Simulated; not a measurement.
# NH₄ (doublet): the correlation ladder at distance N1–H4 along a hydrogen transfer = 1.126 Å, 6-31G, part 2 of 2

Gaussian basis; 6-31G, core rule «outside noble gas», up to 1 orbitals frozen. Earlier steps stand in the parts before.

## (11) CCSDTQ on UHF

in.yaml reads:

```yaml
crystal:
  periodic: [false, false, false]
  atoms:
    - {symbol: N, position_ang: [-0.142735, -0.031601, -0.049186]}
    - {symbol: H, position_ang: [-0.440015, 0.936233, -0.049186]}
    - {symbol: H, position_ang: [-0.440014, -0.433900, 0.831073]}
    - {symbol: H, position_ang: [0.983265, -0.031600, -0.049187]}
    - {symbol: H, position_ang: [1.880265, -0.031600, -0.049187]}
basis:
  gaussian: {orbitals: 6-31G}
magnetization: {spin_polarized: true, initial_magnetization: 1}
correlation: {method: ccsdtq, electrons: outside_noble_gas}
```

Started as:

```console
$ dft run in.yaml --threads 1 --pin off --events-out ev --progress --plain --max-ram 2393MiB
```

Log:

```text
Functional definition: HF
  name "HF"
  cite "Fock, Z. Phys. 61, 126 (1930) doi:10.1007/BF01340294"
  parent pbe
  exchange = exact_x
  correlation = 0
394 factors; integrals over basis functions are off by at most 4.9e-8 eV
mean field evaluation 1: about -1539.1333 eV, gradient 1.7e1 eV
mean field evaluation 2: about -1539.1323 eV, gradient 1.7e1 eV
mean field evaluation 4: about -1540.5759 eV, gradient 1.9e0 eV
mean field evaluation 8: about -1540.6199 eV, gradient 3.8e-2 eV
mean field evaluation 16: about -1540.5765 eV, gradient 1.9e0 eV
mean field evaluation 32: about -1540.6196 eV, gradient 2.7e-6 eV
mean field evaluation 64: about -1537.8440 eV, gradient 2.4e-4 eV
mean field -1540.61959004 eV, -56.6167256644 hartree, gradient 2.7e-6 eV, S^2 0.776078; 2 other end points of the search recorded, 0 dependent functions left out
determinant -1540.61959004 eV, -56.6167256644 hartree, with singles and doubles -1544.32309148 eV, -56.7528268321 hartree
determinant -1537.84396622 eV, -56.5147233705 hartree, with singles and doubles -1541.34722142 eV, -56.6434656245 hartree
1 core orbitals not correlated: weight in the atoms' cores, before any rotation towards them, 1.000 or more for the frozen orbitals, at most 0.000 for the correlated occupied ones
reference -1540.61959004 eV, -56.6167256644 hartree; 5, 4 occupied and 11, 12 virtual orbitals, 394 factors
second order -3.24610360 eV of doubles, -0.00000000 eV of singles
cycle   1  -3.49887414 eV  change   -2.5e-1 eV  update   5.0e-2
cycle   2  -3.72467588 eV  change   -2.3e-1 eV  update   2.2e-2
cycle   3  -3.76645040 eV  change   -4.2e-2 eV  update   9.8e-3
cycle   4  -3.76550532 eV  change    9.5e-4 eV  update   4.1e-3
cycle   5  -3.76707868 eV  change   -1.6e-3 eV  update   2.5e-3
cycle   6  -3.76807219 eV  change   -9.9e-4 eV  update   1.7e-3
cycle   7  -3.76808218 eV  change   -1.0e-5 eV  update   8.3e-4
cycle   8  -3.76833955 eV  change   -2.6e-4 eV  update   3.2e-4
cycle   9  -3.76841576 eV  change   -7.6e-5 eV  update   1.4e-4
cycle  10  -3.76836052 eV  change    5.5e-5 eV  update   6.4e-5
cycle  11  -3.76836854 eV  change   -8.0e-6 eV  update   3.3e-5
cycle  12  -3.76836180 eV  change    6.7e-6 eV  update   1.6e-5
cycle  13  -3.76836077 eV  change    1.0e-6 eV  update   7.0e-6
cycle  14  -3.76835905 eV  change    1.7e-6 eV  update   3.7e-6
cycle  15  -3.76835951 eV  change   -4.6e-7 eV  update   1.5e-6
cycle  16  -3.76835917 eV  change    3.4e-7 eV  update   5.8e-7
Total energy: -1544.38794921 eV, -56.7552103098 hartree
```

Run time: 24 s. Hardware: 1 thread of Arm Neoverse V1, shared host; peak memory 0.27 GiB.

From the report: ⟨S²⟩ of the determinant 0.776 (pure doublet: 0.75); correlation -3.7684 eV; T1 0.014; largest double amplitude 0.05.

## (12) CASSCF and MRCISD+Q, 3 electrons in 3 orbitals

Changes to in.yaml since step 11:

```diff
@@ -10,3 +10,3 @@
   gaussian: {orbitals: 6-31G}
-magnetization: {spin_polarized: true, initial_magnetization: 1}
-correlation: {method: ccsdtq, electrons: outside_noble_gas}
+magnetization: {spin_polarized: false, initial_magnetization: 1}
+correlation: {method: fic_mrcisd_q, electrons: outside_noble_gas, active_space: {window: {electrons: 3, orbitals: 3}}}
```

The command is unchanged.

Log:

```text
Functional definition: HF
  name "HF"
  cite "Fock, Z. Phys. 61, 126 (1930) doi:10.1007/BF01340294"
  parent pbe
  exchange = exact_x
  correlation = 0
260 factors; integrals over basis functions are off by at most 5.9e-4 eV
mean field evaluation 1: about -1539.1035 eV, gradient 2.2e1 eV
mean field evaluation 2: about -1539.1023 eV, gradient 2.2e1 eV
mean field evaluation 4: about -1540.3315 eV, gradient 2.3e0 eV
mean field evaluation 8: about -1540.3781 eV, gradient 9.6e-2 eV
mean field evaluation 16: about -1540.1935 eV, gradient 3.8e0 eV
mean field -1540.37821427 eV, -56.6078552686 hartree, gradient 3.2e-6 eV, S^2 0.750000; 1 other end points of the search recorded, 0 dependent functions left out
reference -1540.37821427 eV, -56.6078552686 hartree; 6, 5 occupied and 11, 12 virtual orbitals, 260 factors
state -1541.09730999 eV, -56.6342815488 hartree
contracted CI cycle   1: correlation 0.00000000 eV, 0.0000000000 hartree, residual 1.55e1 eV
contracted CI cycle   2: correlation -2.95575573 eV, -0.1086220197 hartree, residual 2.99e0 eV
contracted CI cycle   3: correlation -3.09475963 eV, -0.1137303188 hartree, residual 7.36e-1 eV
contracted CI cycle   4: correlation -3.10392346 eV, -0.1140670831 hartree, residual 1.96e-1 eV
contracted CI cycle   5: correlation -3.10475282 eV, -0.1140975616 hartree, residual 9.11e-2 eV
contracted CI cycle   6: correlation -3.10495976 eV, -0.1141051667 hartree, residual 4.97e-2 eV
contracted CI cycle   7: correlation -3.10501948 eV, -0.1141073611 hartree, residual 2.13e-2 eV
contracted CI cycle   8: correlation -3.10502867 eV, -0.1141076990 hartree, residual 7.86e-3 eV
contracted CI cycle   9: correlation -3.10502977 eV, -0.1141077394 hartree, residual 2.95e-3 eV
contracted CI cycle  10: correlation -3.10502992 eV, -0.1141077450 hartree, residual 1.05e-3 eV
state -1541.09730999 eV, -56.6342815488 hartree; corrected -1544.34672832 eV, -56.7536954698 hartree
Total energy: -1544.34672832 eV, -56.7536954698 hartree
```

Wall time 0.3 s (1 thread of Arm Neoverse V1, shared host).

From the report: 9 determinants; active occupations 1.97, 1.00, 0.03.

## (13) CASSCF and NEVPT2, 3 electrons in 3 orbitals

Changes to in.yaml since step 12:

```diff
@@ -11,2 +11,2 @@
 magnetization: {spin_polarized: false, initial_magnetization: 1}
-correlation: {method: fic_mrcisd_q, electrons: outside_noble_gas, active_space: {window: {electrons: 3, orbitals: 3}}}
+correlation: {method: sc_nevpt2, electrons: outside_noble_gas, active_space: {window: {electrons: 3, orbitals: 3}}}
```

The command is unchanged.

Log:

```text
Functional definition: HF
  name "HF"
  cite "Fock, Z. Phys. 61, 126 (1930) doi:10.1007/BF01340294"
  parent pbe
  exchange = exact_x
  correlation = 0
260 factors; integrals over basis functions are off by at most 5.9e-4 eV
mean field evaluation 1: about -1539.1035 eV, gradient 2.2e1 eV
mean field evaluation 2: about -1539.1023 eV, gradient 2.2e1 eV
mean field evaluation 4: about -1540.3315 eV, gradient 2.3e0 eV
mean field evaluation 8: about -1540.3781 eV, gradient 9.6e-2 eV
mean field evaluation 16: about -1540.1935 eV, gradient 3.8e0 eV
mean field -1540.37821427 eV, -56.6078552686 hartree, gradient 3.2e-6 eV, S^2 0.750000; 1 other end points of the search recorded, 0 dependent functions left out
reference -1540.37821427 eV, -56.6078552686 hartree; 6, 5 occupied and 11, 12 virtual orbitals, 260 factors
state -1541.09730999 eV, -56.6342815488 hartree
state -1541.09730999 eV, -56.6342815488 hartree; corrected -1544.00213722 eV, -56.7410319805 hartree
Total energy: -1544.00213722 eV, -56.7410319805 hartree
```

Run time: 0.15 s. Hardware: 1 thread of Arm Neoverse V1, shared host.

From the report: 9 determinants; active occupations 1.97, 1.00, 0.03.

## (14) CASSCF and MRCISD+Q, 9 electrons in 8 orbitals

Changes to in.yaml since step 13:

```diff
@@ -11,2 +11,2 @@
 magnetization: {spin_polarized: false, initial_magnetization: 1}
-correlation: {method: sc_nevpt2, electrons: outside_noble_gas, active_space: {window: {electrons: 3, orbitals: 3}}}
+correlation: {method: fic_mrcisd_q, electrons: outside_noble_gas, active_space: {window: {electrons: 9, orbitals: 8}, shells: [{species: H, l: s, shell: 1}, {species: "N", l: s, shell: 2}, {species: "N", l: p, shell: 2}]}}
```

Launched as before.

Log:

```text
Functional definition: HF
  name "HF"
  cite "Fock, Z. Phys. 61, 126 (1930) doi:10.1007/BF01340294"
  parent pbe
  exchange = exact_x
  correlation = 0
394 factors; integrals over basis functions are off by at most 4.9e-8 eV
mean field evaluation 1: about -1539.1035 eV, gradient 2.2e1 eV
mean field evaluation 2: about -1539.1023 eV, gradient 2.2e1 eV
mean field evaluation 4: about -1540.3315 eV, gradient 2.3e0 eV
mean field evaluation 8: about -1540.3781 eV, gradient 9.6e-2 eV
mean field evaluation 16: about -1540.1935 eV, gradient 3.8e0 eV
mean field -1540.37822455 eV, -56.6078556463 hartree, gradient 3.2e-6 eV, S^2 0.750000; 1 other end points of the search recorded, 0 dependent functions left out
reference -1540.37822455 eV, -56.6078556463 hartree; 6, 5 occupied and 11, 12 virtual orbitals, 394 factors
state -1542.68893647 eV, -56.6927727430 hartree
contracted CI cycle   1: correlation 0.00000000 eV, 0.0000000000 hartree, residual 1.10e1 eV
contracted CI cycle   2: correlation -1.57499446 eV, -0.0578799787 hartree, residual 2.38e0 eV
contracted CI cycle   3: correlation -1.64914167 eV, -0.0606048386 hartree, residual 5.39e-1 eV
contracted CI cycle   4: correlation -1.65280142 eV, -0.0607393317 hartree, residual 1.31e-1 eV
contracted CI cycle   5: correlation -1.65303753 eV, -0.0607480088 hartree, residual 3.36e-2 eV
contracted CI cycle   6: correlation -1.65305264 eV, -0.0607485639 hartree, residual 8.97e-3 eV
contracted CI cycle   7: correlation -1.65305375 eV, -0.0607486048 hartree, residual 2.16e-3 eV
contracted CI cycle   8: correlation -1.65305382 eV, -0.0607486072 hartree, residual 5.01e-4 eV
state -1542.68893647 eV, -56.6927727430 hartree; corrected -1544.38298714 eV, -56.7550279568 hartree
Total energy: -1544.38298714 eV, -56.7550279568 hartree
Checks for a lower state left out: starts, orbital_swaps
```

Run time: 2.6 s. Hardware: 1 thread of Arm Neoverse V1, shared host.

From the report: 1,980 determinants; active occupations 2.00, 1.98, 1.98, 1.97, 1.00, 0.03, 0.02, 0.02.

## (15) CASSCF and MRCISD+Q(relaxed), 9 electrons in 8 orbitals

Changes to in.yaml since step 14:

```diff
@@ -11,2 +11,2 @@
 magnetization: {spin_polarized: false, initial_magnetization: 1}
-correlation: {method: fic_mrcisd_q, electrons: outside_noble_gas, active_space: {window: {electrons: 9, orbitals: 8}, shells: [{species: H, l: s, shell: 1}, {species: "N", l: s, shell: 2}, {species: "N", l: p, shell: 2}]}}
+correlation: {method: fic_mrcisd_q_relaxed, electrons: outside_noble_gas, active_space: {window: {electrons: 9, orbitals: 8}, shells: [{species: H, l: s, shell: 1}, {species: "N", l: s, shell: 2}, {species: "N", l: p, shell: 2}]}}
```

Same command.

Log:

```text
Functional definition: HF
  name "HF"
  cite "Fock, Z. Phys. 61, 126 (1930) doi:10.1007/BF01340294"
  parent pbe
  exchange = exact_x
  correlation = 0
394 factors; integrals over basis functions are off by at most 4.9e-8 eV
mean field evaluation 1: about -1539.1035 eV, gradient 2.2e1 eV
mean field evaluation 2: about -1539.1023 eV, gradient 2.2e1 eV
mean field evaluation 4: about -1540.3315 eV, gradient 2.3e0 eV
mean field evaluation 8: about -1540.3781 eV, gradient 9.6e-2 eV
mean field evaluation 16: about -1540.1935 eV, gradient 3.8e0 eV
mean field -1540.37822455 eV, -56.6078556463 hartree, gradient 3.2e-6 eV, S^2 0.750000; 1 other end points of the search recorded, 0 dependent functions left out
reference -1540.37822455 eV, -56.6078556463 hartree; 6, 5 occupied and 11, 12 virtual orbitals, 394 factors
state -1542.68893647 eV, -56.6927727430 hartree
contracted CI cycle   1: correlation 0.00000000 eV, 0.0000000000 hartree, residual 1.10e1 eV
contracted CI cycle   2: correlation -1.57499446 eV, -0.0578799787 hartree, residual 2.55e0 eV
contracted CI cycle   3: correlation -1.64619950 eV, -0.0604967158 hartree, residual 1.13e0 eV
contracted CI cycle   4: correlation -1.66193000 eV, -0.0610748010 hartree, residual 3.67e-1 eV
contracted CI cycle   5: correlation -1.66351714 eV, -0.0611331274 hartree, residual 1.47e-1 eV
contracted CI cycle   6: correlation -1.66385731 eV, -0.0611456285 hartree, residual 6.51e-2 eV
contracted CI cycle   7: correlation -1.66393219 eV, -0.0611483801 hartree, residual 3.90e-2 eV
contracted CI cycle   8: correlation -1.66395773 eV, -0.0611493187 hartree, residual 2.05e-2 eV
contracted CI cycle   9: correlation -1.66396422 eV, -0.0611495574 hartree, residual 9.80e-3 eV
contracted CI cycle  10: correlation -1.66396562 eV, -0.0611496087 hartree, residual 5.08e-3 eV
contracted CI cycle  11: correlation -1.66396613 eV, -0.0611496273 hartree, residual 3.11e-3 eV
contracted CI cycle  12: correlation -1.66396637 eV, -0.0611496362 hartree, residual 2.32e-3 eV
contracted CI cycle  13: correlation -1.66396648 eV, -0.0611496401 hartree, residual 1.41e-3 eV
state -1542.68893647 eV, -56.6927727430 hartree; corrected -1544.39494201 eV, -56.7554672905 hartree
Total energy: -1544.39494201 eV, -56.7554672905 hartree
Checks for a lower state left out: starts, orbital_swaps
```

It took 3.1 s on 1 thread of Arm Neoverse V1, shared host.

From the report: 1,980 determinants; active occupations 2.00, 1.98, 1.98, 1.97, 1.00, 0.03, 0.02, 0.02.

## (16) CASSCF and NEVPT2, 9 electrons in 8 orbitals

Changes to in.yaml since step 15:

```diff
@@ -11,2 +11,2 @@
 magnetization: {spin_polarized: false, initial_magnetization: 1}
-correlation: {method: fic_mrcisd_q_relaxed, electrons: outside_noble_gas, active_space: {window: {electrons: 9, orbitals: 8}, shells: [{species: H, l: s, shell: 1}, {species: "N", l: s, shell: 2}, {species: "N", l: p, shell: 2}]}}
+correlation: {method: sc_nevpt2, electrons: outside_noble_gas, active_space: {window: {electrons: 9, orbitals: 8}, shells: [{species: H, l: s, shell: 1}, {species: "N", l: s, shell: 2}, {species: "N", l: p, shell: 2}]}}
```

Same command.

Log:

```text
Functional definition: HF
  name "HF"
  cite "Fock, Z. Phys. 61, 126 (1930) doi:10.1007/BF01340294"
  parent pbe
  exchange = exact_x
  correlation = 0
394 factors; integrals over basis functions are off by at most 4.9e-8 eV
mean field evaluation 1: about -1539.1035 eV, gradient 2.2e1 eV
mean field evaluation 2: about -1539.1023 eV, gradient 2.2e1 eV
mean field evaluation 4: about -1540.3315 eV, gradient 2.3e0 eV
mean field evaluation 8: about -1540.3781 eV, gradient 9.6e-2 eV
mean field evaluation 16: about -1540.1935 eV, gradient 3.8e0 eV
mean field -1540.37822455 eV, -56.6078556463 hartree, gradient 3.2e-6 eV, S^2 0.750000; 1 other end points of the search recorded, 0 dependent functions left out
reference -1540.37822455 eV, -56.6078556463 hartree; 6, 5 occupied and 11, 12 virtual orbitals, 394 factors
state -1542.68893647 eV, -56.6927727430 hartree
state -1542.68893647 eV, -56.6927727430 hartree; corrected -1544.06543410 eV, -56.7433580979 hartree
Total energy: -1544.06543410 eV, -56.7433580979 hartree
Checks for a lower state left out: starts, orbital_swaps
```

Wall time 1.8 s (1 thread of Arm Neoverse V1, shared host).

From the report: 1,980 determinants; active occupations 2.00, 1.98, 1.98, 1.97, 1.00, 0.03, 0.02, 0.02.

## (17) Full CI

Changes to in.yaml since step 16:

```diff
@@ -11,2 +11,2 @@
 magnetization: {spin_polarized: false, initial_magnetization: 1}
-correlation: {method: sc_nevpt2, electrons: outside_noble_gas, active_space: {window: {electrons: 9, orbitals: 8}, shells: [{species: H, l: s, shell: 1}, {species: "N", l: s, shell: 2}, {species: "N", l: p, shell: 2}]}}
+correlation: {method: fci, electrons: outside_noble_gas}
```

Launched as before.

Log:

```text
Functional definition: HF
  name "HF"
  cite "Fock, Z. Phys. 61, 126 (1930) doi:10.1007/BF01340294"
  parent pbe
  exchange = exact_x
  correlation = 0
394 factors; integrals over basis functions are off by at most 4.9e-8 eV
mean field evaluation 1: about -1539.1035 eV, gradient 2.2e1 eV
mean field evaluation 2: about -1539.1023 eV, gradient 2.2e1 eV
mean field evaluation 4: about -1540.3315 eV, gradient 2.3e0 eV
mean field evaluation 8: about -1540.3781 eV, gradient 9.6e-2 eV
mean field evaluation 16: about -1540.1935 eV, gradient 3.8e0 eV
mean field -1540.37822455 eV, -56.6078556463 hartree, gradient 3.2e-6 eV, S^2 0.750000; 1 other end points of the search recorded, 0 dependent functions left out
mean field evaluation 32: about -1540.6199 eV, gradient 3.8e-2 eV
1 core orbitals not correlated: weight in the atoms' cores, before any rotation towards them, 1.000 or more for the frozen orbitals, at most 0.000 for the correlated occupied ones
reference -1540.37822455 eV, -56.6078556463 hartree; 5, 4 occupied and 11, 12 virtual orbitals, 394 factors
state -1544.38836888 eV, -56.7552257325 hartree
Total energy: -1544.38836888 eV, -56.7552257325 hartree
```

Run time: 27 s. Hardware: 1 thread of Arm Neoverse V1, shared host; peak memory 0.46 GiB.

From the report: 3,977,040 determinants, symmetry A'.

## (18) Natural occupations

Natural occupations of the FCI state about the gap (report; correlated orbitals 1 to 10): 1.983, 1.971, 1.968, 1.963, 1.000, 0.028, 0.027, 0.025, 0.016, 0.005. The count of effectively unpaired electrons, Σ n²(2 − n)², is 1.02; a single determinant of this spin has 1.

## (19) All levels against the top one

The yardstick is full CI for this spin, exact in this basis with these frozen cores. Rows without a time come out of other runs: HF, MP2 and CCSD of CCSD(T), CCSDT of CCSDT(Q), CASSCF and MRCISD of the multireference runs.

Differences are taken before rounding.

| method | energy from the lowest RHF (kcal/mol) | from FCI (kcal/mol) | time |
| --- | --- | --- | --- |
| RHF | 0.00 | +92.48 |  |
| UHF | -5.57 | +86.91 |  |
| RMP2 | -81.54 | +10.94 |  |
| UMP2 | -80.42 | +12.05 |  |
| CISD | -86.59 | +5.88 | 0.36 s |
| RCCSD | -90.84 | +1.63 |  |
| UCCSD | -90.98 | +1.50 |  |
| RCCSD(T) | -92.12 | +0.36 | 0.36 s |
| UCCSD(T) | -92.13 | +0.35 | 0.36 s |
| BCCD(T) | -92.12 | +0.36 | 0.45 s |
| RCCSDT | -92.27 | +0.21 |  |
| UCCSDT | -92.28 | +0.20 |  |
| CISDTQ | -92.29 | +0.18 | 2.7 s |
| RCCSDT(Q) | -92.48 | 0.00 | 2.6 s |
| UCCSDT(Q) | -92.48 | 0.00 | 2.4 s |
| RCCSDTQ | -92.46 | +0.01 | 23 s |
| UCCSDTQ | -92.47 | +0.01 | 24 s |
| CASSCF pair | -16.58 | +75.89 |  |
| NEVPT2 pair | -83.57 | +8.91 | 0.15 s |
| MRCISD pair | -88.19 | +4.29 |  |
| MRCISD+Q pair | -91.52 | +0.96 | 0.3 s |
| CASSCF valence | -53.29 | +39.19 |  |
| NEVPT2 valence | -85.03 | +7.45 | 1.8 s |
| MRCISD valence | -91.41 | +1.07 |  |
| MRCISD+Q valence | -92.35 | +0.12 | 2.6 s |
| MRCISD+Q(relaxed) valence | -92.63 | -0.15 | 3.1 s |
| FCI | -92.48 | 0 | 27 s |

Among the levels timed on like hardware and quicker than the yardstick, those that no quicker one beats, quickest first: NEVPT2 pair (0.15 s, +8.91 kcal/mol); MRCISD+Q pair (0.3 s, +0.96 kcal/mol); UCCSD(T) (0.36 s, +0.35 kcal/mol); UCCSDT(Q) (2.4 s, 0.00 kcal/mol); RCCSDT(Q) (2.6 s, 0.00 kcal/mol).

## (20) What came out

What follows sums up all 2 parts.

```
                         quantity                                                                                                                                                    value
         FCI below the RHF energy                                                                                                                                               -4.0102 eV
                    RMP2 from FCI                                                                                                                                          +10.94 kcal/mol
                    UMP2 from FCI                                                                                                                                          +12.05 kcal/mol
                   RCCSD from FCI                                                                                                                                           +1.63 kcal/mol
                RCCSD(T) from FCI                                                                                                                                           +0.36 kcal/mol
                UCCSD(T) from FCI                                                                                                                                           +0.35 kcal/mol
               RCCSDT(Q) from FCI                                                                                                                                            0.00 kcal/mol
               UCCSDT(Q) from FCI                                                                                                                                            0.00 kcal/mol
             NEVPT2 pair from FCI                                                                                                                                           +8.91 kcal/mol
           MRCISD+Q pair from FCI                                                                                                                                           +0.96 kcal/mol
          NEVPT2 valence from FCI                                                                                                                                           +7.45 kcal/mol
levels within 1 kcal/mol (43 meV)  RCCSD(T), UCCSD(T), BCCD(T), RCCSDT, UCCSDT, CISDTQ, RCCSDT(Q), UCCSDT(Q), RCCSDTQ, UCCSDTQ, MRCISD+Q pair, MRCISD+Q valence, MRCISD+Q(relaxed) valence
                    T1 diagnostic                                                                                                                                                    0.024
   effectively unpaired electrons                                                                                                                                                     1.02
```

In words: RCCSD(T) misses by +0.36 kcal/mol, 0.4 % of the correlation energy. MRCISD+Q(relaxed) valence falls below full CI: the +Q correction isn't variational, and the cores differ from full CI's. One determinant dominates. Of the multireference levels listed MRCISD+Q valence comes nearest in total energy (+0.12 kcal/mol), which doesn't show that its space is the better one. These misses are within one basis, not against nature; the frozen cores of restricted and unrestricted runs differ, which can shift their rows.

For cost: RCCSDT(Q) gets within 0.00 kcal/mol in 2.6 s, where FCI took 27 s; the quickest level in the cost chart, NEVPT2 pair, takes 0.15 s and misses by 8.91 kcal/mol.
